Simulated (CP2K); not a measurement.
# C3H6O (oxetane): PBE/6-31G(d) (spherical functions), part 2 of 2

CP2K 2026.2. Earlier steps stand in the parts before.

## 3. The doublet cation at the same level

molecule.xyz reads:

```xyz
10

C     -0.599130     0.517750    -0.075190
C     -0.419380    -0.997090     0.061270
O      1.008280    -0.871970     0.109830
C      0.930030     0.555770     0.001820
H     -1.025190     0.851830    -1.020120
H     -1.121860     1.003500     0.747450
H     -0.819130    -1.441330     0.978800
H     -0.745780    -1.595590    -0.795340
H      1.348230     1.052830     0.883310
H      1.443940     0.924300    -0.891830
```

qs.inp reads:

```
&GLOBAL
  PROJECT_NAME qs
  RUN_TYPE ENERGY
  PRINT_LEVEL MEDIUM
&END GLOBAL

&FORCE_EVAL
  METHOD QS
  &DFT
    BASIS_SET_FILE_NAME ./6_31gs.basis
    POTENTIAL_FILE_NAME POTENTIAL
    CHARGE 1
    MULTIPLICITY 2
    UNRESTRICTED_KOHN_SHAM T
    &QS
      METHOD GAPW
      EPS_DEFAULT 1.0E-10
    &END QS
    &MGRID
      CUTOFF 280
      REL_CUTOFF 50
      NGRIDS 4
    &END MGRID
    &POISSON
      PERIODIC NONE
      POISSON_SOLVER MULTIPOLE
    &END POISSON
    &SCF
      SCF_GUESS ATOMIC
      EPS_SCF 1.0E-06
      MAX_SCF 50
      &OT ON
        MINIMIZER CG
        PRECONDITIONER FULL_ALL
      &END OT
      &OUTER_SCF
        EPS_SCF 1.0E-06
        MAX_SCF 10
      &END OUTER_SCF
    &END SCF
    &XC
      &XC_FUNCTIONAL
        &GGA_X_PBE
        &END GGA_X_PBE
        &GGA_C_PBE
        &END GGA_C_PBE
      &END XC_FUNCTIONAL
    &END XC
    &PRINT
      &MOMENTS
        PERIODIC F
        REFERENCE COM
        MAX_MOMENT 1
      &END MOMENTS
      &MO_CUBES
        NLUMO 1
        NHOMO -1
        WRITE_CUBE F
      &END MO_CUBES
      &LOWDIN ON
      &END LOWDIN
      &HIRSHFELD OFF
      &END HIRSHFELD
    &END PRINT
  &END DFT
  &SUBSYS
    &CELL
      ABC [angstrom] 9.6 9.6 9
      PERIODIC NONE
    &END CELL
    &TOPOLOGY
      COORD_FILE_NAME molecule.xyz
      COORD_FILE_FORMAT XYZ
      &CENTER_COORDINATES
      &END CENTER_COORDINATES
    &END TOPOLOGY
    &KIND C
      BASIS_SET 6-31Gs
      POTENTIAL ALL
      LEBEDEV_GRID 194
      RADIAL_GRID 100
    &END KIND
    &KIND O
      BASIS_SET 6-31Gs
      POTENTIAL ALL
      LEBEDEV_GRID 194
      RADIAL_GRID 100
    &END KIND
    &KIND H
      BASIS_SET 6-31Gs
      POTENTIAL ALL
      LEBEDEV_GRID 194
      RADIAL_GRID 100
    &END KIND
  &END SUBSYS
&END FORCE_EVAL
```

Command:

```sh
OMP_NUM_THREADS=1 cp2k.psmp qs.inp > qs.out
```

What it wrote:

```text
CP2K| version string:                                       CP2K version 2026.2
 CP2K| Input file name                                                    qs.inp

 GLOBAL| Basis set file name                                      ./6_31gs.basis
 GLOBAL| Potential file name                                           POTENTIAL
 GLOBAL| Coordinate file name                                       molecule.xyz
 GLOBAL| Method name                                                        CP2K
 GLOBAL| Project name                                                         qs
 GLOBAL| Run type                                                         ENERGY
 GLOBAL| FFT library                                                       FFTW3
 GLOBAL| Diagonalization library                                       ScaLAPACK
 GLOBAL| Global print level                                               MEDIUM
 GLOBAL| Total number of message passing processes                             1
 GLOBAL| Number of threads for this process                                    1
 GLOBAL| CPU model name                                                  UNKNOWN

 CELL| Volume [angstrom^3]:                                           829.440000
 CELL| Vector a [angstrom]:       9.600     0.000     0.000   |a| =     9.600000
 CELL| Vector b [angstrom]:       0.000     9.600     0.000   |b| =     9.600000
 CELL| Vector c [angstrom]:       0.000     0.000     9.000   |c| =     9.000000
 CELL| Angle (b,c), alpha [degree]:                                    90.000000
 CELL| Angle (a,c), beta  [degree]:                                    90.000000
 CELL| Angle (a,b), gamma [degree]:                                    90.000000
 CELL| Numerically orthorhombic:                                             YES
 CELL| Periodicity                                                          NONE

 GENERATE|  Preliminary Number of Bonds generated:                             0
 GENERATE|  Achieved consistency in connectivity generation.

 PW_GRID| Information for grid number                                          1
 PW_GRID| Cutoff [a.u.]                                                     34.5
 PW_GRID| spherical cutoff:                                                   NO
 PW_GRID|   Bounds   1              0      49                Points:          50
 PW_GRID|   Bounds   2              0      49                Points:          50
 PW_GRID|   Bounds   3              0      49                Points:          50
 PW_GRID| Volume element (a.u.^3)  0.4478E-01     Volume (a.u.^3)      5597.3386
 PW_GRID| Grid span                                                    HALFSPACE

 DFT| Spin unrestricted (spin-polarized) Kohn-Sham calculation               UKS
 DFT| Multiplicity                                                             2
 DFT| Number of spin states                                                    2
 DFT| Charge                                                                   1
 DFT| Self-interaction correction (SIC)                                       NO
 DFT| Cutoffs: density                                              1.000000E-10
 DFT|          gradient                                             1.000000E-10
 DFT|          tau                                                  1.000000E-10
 DFT|          cutoff_smoothing_range                               0.000000E+00
 DFT| XC density smoothing                                                  NONE
 DFT| XC derivatives                                                          PW

 FUNCTIONAL| GGA_X_PBE:
 FUNCTIONAL| {scale=1.000, spin-polarized}
 FUNCTIONAL| GGA_C_PBE:
 FUNCTIONAL| {scale=1.000, spin-polarized}

 QS| Method:                                                                GAPW
 QS| Density plane wave grid type                        NON-SPHERICAL FULLSPACE
 QS| Number of grid levels:                                                    4
 QS| Density cutoff [a.u.]:                                                140.0
 QS| Multi grid cutoff [a.u.]: 1) grid level                               140.0
 QS|                           2) grid level                                46.7
 QS|                           3) grid level                                15.6
 QS|                           4) grid level                                 5.2
 QS| Grid level progression factor:                                          3.0
 QS| Relative density cutoff [a.u.]:                                        25.0
 QS| Interaction thresholds: eps_pgf_orb:                                1.0E-05
 QS|                         eps_filter_matrix:                          0.0E+00
 QS|                         eps_core_charge:                            1.0E-12
 QS|                         eps_rho_gspace:                             1.0E-10
 QS|                         eps_rho_rspace:                             1.0E-10
 QS|                         eps_gvg_rspace:                             1.0E-05
 QS|                         eps_ppl:                                    1.0E-02
 QS|                         eps_ppnl:                                   1.0E-07
 QS| GAPW|      One center basis from orbital basis primitives
 QS| GAPW|                   eps_fit:                                    1.0E-04
 QS| GAPW|                   eps_iso:                                    1.0E-12
 QS| GAPW|                   eps_svd:                                    1.0E-08
 QS| GAPW|                   eps_cpc:                                    1.0E-10
 QS| GAPW|   atom-r-grid: quadrature:                                     GC_LOG
 QS| GAPW|      atom-s-grid:  max l :                                          4
[... 206 lines left out ...]
  Decoupling Energy:                                               0.1067603423
[... 5 lines left out ...]
  Decoupling Energy:                                               0.0937118727
[... 5 lines left out ...]
  Decoupling Energy:                                               0.0949229204
[... 5 lines left out ...]
  Decoupling Energy:                                               0.0941962991
[... 5 lines left out ...]
  Decoupling Energy:                                               0.0935767789
[... 5 lines left out ...]
  Decoupling Energy:                                               0.0933287387
[... 5 lines left out ...]
  Decoupling Energy:                                               0.0940956683
[... 5 lines left out ...]
  Decoupling Energy:                                               0.0931810991
[... 5 lines left out ...]
  Decoupling Energy:                                               0.0932123778
[... 5 lines left out ...]
  Decoupling Energy:                                               0.0934083740
[... 5 lines left out ...]
  Decoupling Energy:                                               0.0933263634
[... 5 lines left out ...]
  Decoupling Energy:                                               0.0934169181
[... 5 lines left out ...]
  Decoupling Energy:                                               0.0934127224
[... 5 lines left out ...]
  Decoupling Energy:                                               0.0931423802
[... 5 lines left out ...]
  Decoupling Energy:                                               0.0931903826
[... 5 lines left out ...]
  Decoupling Energy:                                               0.0934266013
[... 5 lines left out ...]
  Decoupling Energy:                                               0.0933685913
[... 5 lines left out ...]
  Decoupling Energy:                                               0.0932132514
[... 5 lines left out ...]
  Decoupling Energy:                                               0.0932812272
[... 5 lines left out ...]
  Decoupling Energy:                                               0.0932998676
[... 5 lines left out ...]
  Decoupling Energy:                                               0.0932661021
[... 5 lines left out ...]
  Decoupling Energy:                                               0.0932925806
[... 5 lines left out ...]
  Decoupling Energy:                                               0.0932695409
[... 5 lines left out ...]
  Decoupling Energy:                                               0.0932679262
[... 5 lines left out ...]
  Decoupling Energy:                                               0.0932689269
[... 5 lines left out ...]
  Decoupling Energy:                                               0.0932685210
[... 5 lines left out ...]
  Decoupling Energy:                                               0.0932656219
[... 5 lines left out ...]
  Decoupling Energy:                                               0.0932682146
[... 5 lines left out ...]
  Decoupling Energy:                                               0.0932666006
[... 5 lines left out ...]
  Decoupling Energy:                                               0.0932659683
[... 5 lines left out ...]
  Decoupling Energy:                                               0.0932675212
[... 5 lines left out ...]
  Decoupling Energy:                                               0.0932689937
[... 5 lines left out ...]
  Decoupling Energy:                                               0.0932665508
[... 17 lines left out ...]
  Core Hamiltonian energy:                                    -25.63427521305309
[... 6 lines left out ...]
  Total energy:                                              -192.52059739580577
[... 14 lines left out ...]
  Decoupling Energy:                                               0.0932669680
[... 5 lines left out ...]
  Decoupling Energy:                                               0.0932708046
[... 5 lines left out ...]
  Decoupling Energy:                                               0.0932668977
[... 5 lines left out ...]
  Decoupling Energy:                                               0.0932663690
[... 5 lines left out ...]
  Decoupling Energy:                                               0.0932665645
[... 2 lines left out ...]
  *** SCF run converged in     7 steps ***

  Electronic density on regular grids:        -23.6604412688        7.3395587312
  Core density on regular grids:               32.0000000000        0.0000000000
  Hard and soft densities (Lebedev):          -51.3150310918      -43.9754721605
  Total Rho_soft + Rho1_hard - Rho1_soft      -31.0000002001
  Total charge density (r-space):               0.9999997999
  Total Rho_soft + Rho0_soft (g-space):         0.9999949609

  Overlap energy of the core charge distribution:               0.00000501260689
  Self energy of the core charge distribution:               -168.71120383823850
  Core Hamiltonian energy:                                    -25.63428345621897
  Hartree energy:                                              59.98550539928134
  Exchange-correlation energy:                                -11.05360761688135

  GAPW| Exc from hard and soft atomic rho1:                   -15.46739770578242
  GAPW| local Eh = 1 center integrals:                        -31.63965841684893

  Total energy:                                              -192.52064062208194

  outer SCF iter =    2 RMS gradient =   0.91E-06 energy =       -192.5206406221
  outer SCF loop converged in   2 iterations or  112 steps

  Integrated spin density:                                          1.0000000527
  Integrated absolute spin density:                                 1.0704378904
  Ideal and single determinant S**2 :                    0.750000       0.751961

 !-----------------------------------------------------------------------------!
                     Mulliken Population Analysis

 #  Atom  Element  Kind  Atomic population (alpha,beta) Net charge  Spin moment
       1     C        1         3.217331     3.195159    -0.412490     0.022171
       2     C        1         3.065058     3.049725    -0.114783     0.015333
       3     O        2         4.375041     3.787909    -0.162949     0.587132
[... 6 lines of this table left out ...]
      10     H        3         0.382342     0.304976     0.312681     0.077366
 # Total charge and spin       16.000000    15.000000     1.000000     1.000000

 !-----------------------------------------------------------------------------!

 LOWDIN POPULATION ANALYSIS

 #  Atom  Element  Kind  Atomic population (alpha,beta) Net charge  Spin moment
       1     C        1         3.138404     3.110356    -0.248760     0.028048
       2     C        1         3.056835     3.014813    -0.071649     0.042022
       3     O        2         4.242284     3.665163     0.092553     0.577121
[... 6 lines of this table left out ...]
      10     H        3         0.420657     0.354167     0.225176     0.066490
 # Total charge and spin       16.000000    15.000000     1.000000     1.000000

 ELECTRIC/MAGNETIC MOMENTS
  Reference Point [Bohr]              9.22650590      9.18555290      8.59205028
  Charges
    Electronic=    -31.00000000    Core=    32.00000000    Total=     1.00000000
  Dipoles are based on the traditional operator.
  Dipole moment [Debye]
    X= -0.1099151E+01 Y=  0.9505463E+00 Z= -0.9962269E-01  Total=      1.4565695

  Eigenvalues of the occupied subspace spin            1
 ---------------------------------------------
     -19.12550310    -10.19675620    -10.19674748    -10.12706179
      -1.28196188     -0.93360929     -0.90096178     -0.75556811
      -0.72666106     -0.70393809     -0.68754878     -0.61987224
      -0.58770714     -0.54322316     -0.54143025     -0.51329580
 Fermi Energy [eV] :  -13.967489

  Eigenvalues of the occupied subspace spin            2
 ---------------------------------------------
     -19.11117072    -10.19633085    -10.19632199    -10.12662705
      -1.25825679     -0.92536777     -0.89394329     -0.74655864
      -0.70407494     -0.69508255     -0.67839389     -0.60616613
      -0.56378862     -0.53795042     -0.53529697
 Fermi Energy [eV] :  -14.566171

  Using OT eigensolver for additional unoccupied orbitals spin            1
  Lowest Eigenvalues of the unoccupied subspace spin            1
 -----------------------------------------------------
 OT| Eigensolver reached convergence in 193 iterations
      -0.20530743

  Using OT eigensolver for additional unoccupied orbitals spin            2
  Lowest Eigenvalues of the unoccupied subspace spin            2
 -----------------------------------------------------
 OT| Eigensolver reached convergence in 113 iterations
      -0.47172035

 HOMO - LUMO gap [eV] :    8.380790
 HOMO - LUMO gap [eV] :    1.730008

 ENERGY| Total FORCE_EVAL ( QS ) energy [hartree]           -192.520640622081942

 MEMORY| Estimated peak process memory [MiB]                                 628

 -------------------------------------------------------------------------------
 ----                             MULTIGRID INFO                            ----
 -------------------------------------------------------------------------------
 count for grid        1:           4550          cutoff [a.u.]          140.00
 count for grid        2:            742          cutoff [a.u.]           46.67
 count for grid        3:            171          cutoff [a.u.]           15.56
 count for grid        4:             12          cutoff [a.u.]            5.19
 total gridlevel count  :           5475

 -------------------------------------------------------------------------------
 -                                                                             -
 -                                T I M I N G                                  -
 -                                                                             -
 -------------------------------------------------------------------------------
 SUBROUTINE                       CALLS  ASD         SELF TIME        TOTAL TIME
                                MAXIMUM       AVERAGE  MAXIMUM  AVERAGE  MAXIMUM
 CP2K                                 1  1.0    0.012    0.012  106.647  106.647
 qs_energies                          1  2.0    0.000    0.000  106.429  106.429
 scf_env_do_scf                       1  3.0    0.000    0.000  105.333  105.333
 scf_env_do_scf_inner_loop          112  4.0    0.007    0.007  103.066  103.066
 qs_ks_update_qs_env                114  5.0    0.001    0.001   91.272   91.272
 rebuild_ks_matrix                  112  6.0    0.000    0.000   91.264   91.264
 qs_ks_build_kohn_sham_matrix       112  7.0    0.014    0.014   91.264   91.264
 qs_vxc_create                      112  8.0    0.002    0.002   49.752   49.752
 xc_functional_eval                4704 10.0    0.021    0.021   39.087   39.087
 libxc_lsd_eval                    4704 11.0   39.036   39.036   39.066   39.066
 xc_rho_set_and_dset_create         112 10.0    0.761    0.761   38.039   38.039
 fft_wrap_pw1pw2                   2883 10.1    0.037    0.037   35.911   35.911
 fft_wrap_pw1pw2_140               1863 11.7    0.245    0.245   34.606   34.606
 xc_vxc_pw_create                    57  9.0    0.520    0.520   33.047   33.047
 calculate_vxc_atom                 112  8.0    4.709    4.709   27.816   27.816
 -------------------------------------------------------------------------------

 -------------------------------------------------------------------------------
```

Run time: 1.8 min. Hardware: 1 thread of Arm Neoverse V2, shared host; peak memory 0.61 GiB.

## 4. Summary of results

This closing draws on all 2 parts.

Level: PBE/6-31G* (spherical functions).

| quantity | value |
| --- | --- |
| singlet C3H6O: total energy | -192.85372 Eh |
| singlet C3H6O: dipole moment | 1.82 D |
| singlet C3H6O: HOMO energy | -5.14 eV |
| singlet C3H6O: LUMO energy | 1.61 eV |
| singlet C3H6O: HOMO–LUMO gap | 6.76 eV |
| doublet cation: total energy | -192.52064 Eh |
| doublet cation: HOMO energy (highest over α and β) | -13.97 eV |
| doublet cation: LUMO energy (lowest over α and β) | -12.84 eV |
| doublet cation: ⟨S²⟩ | 0.752 |
| vertical ionisation energy (to the doublet cation) | 9.064 eV |

What this shows: The vertical ionisation energy comes to 9.06 eV (875 kJ/mol). The negative HOMO energy of the first species, 5.14 eV, lies 3.92 eV below that difference. At PBE/6-31G*: The measured dipole moment is 1.94 D (NIST CCCBDB); the computed value is 0.12 D (6 %) too low.
